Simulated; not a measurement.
# Property card for HgTe

HgTe:
```cif
data_HgTe
_chemical_formula_sum 'Te1 Hg1'
_space_group_name_H-M_alt 'P 1'
_space_group_IT_number 1
_cell_length_a 4.64770
_cell_length_b 4.64770
_cell_length_c 4.64770
_cell_angle_alpha 60.000
_cell_angle_beta 60.000
_cell_angle_gamma 60.000
loop_
_space_group_symop_operation_xyz
  'x, y, z'
loop_
_atom_site_label
_atom_site_type_symbol
_atom_site_fract_x
_atom_site_fract_y
_atom_site_fract_z
_atom_site_occupancy
Te1 Te 0.75000 0.75000 0.75000 1
Hg1 Hg 0.00000 0.00000 0.00000 1
```

Space group F-43m (No. 216), zinc blende; conventional cell a = 6.573 Å, b = 6.573 Å, c = 6.573 Å, α = 90.00°, β = 90.00°, γ = 90.00°.

Method: DFT-r²SCAN with PAW potentials. Geometry: relaxed at this level of theory. Other levels are named where they apply.

Cell and energy:

- Volume per atom: 35.50 Å³
- Density: 7.68 g/cm³
- Formation energy from the elements (no fitted shifts): -0.20 eV/atom

Electronic structure:

- Electronic character: no gap, with almost no states at the Fermi level (zero-gap or semimetallic)
- Density of states at the Fermi level: 0.01 states/eV per atom (mean over ±0.08 eV)
- Gap with spin–orbit coupling: none (metallic)

Mechanics:

- Bulk modulus (Birch–Murnaghan fit): 40.1 GPa
- Pressure derivative B′: 5.1

Charges:

* **Bader charges**: Te -0.18, Hg +0.18 e

Measured values beside these (the calculation is for a static lattice, so differences also hold thermal and zero-point effects unless the basis says static lattice):

```tsv
quantity	measured	r²SCAN	basis and source
a (Å)	6.460	6.573	room temperature; as given in R. J. Cava, Huiwen Ji, M. K. Fuccillo et al., Journal of Materials Chemistry C (2013), arXiv:1302.1059
B₀ (GPa)	42.3	40.1	temperature not stated; as given in Cormac Toher, Corey Oses, Jose J. Plata et al., Physical Review Materials (2017), arXiv:1611.05714
ΔH_f (eV/atom)	-0.22	-0.20	room temperature; 298 K; sources disagree; as given in Yubo Zhang, Daniil A. Kitchaev, Julia Yang et al., npj Computational Materials (2018), doi:10.1038/s41524-018-0065-z
```

Symmetry was held in the r²SCAN relaxation. The references are the lowest solids computed at this level, not always the standard phases. Spin–orbit coupling is left out wherever it is not named.

Potentials: the later of the program's two PAW sets.
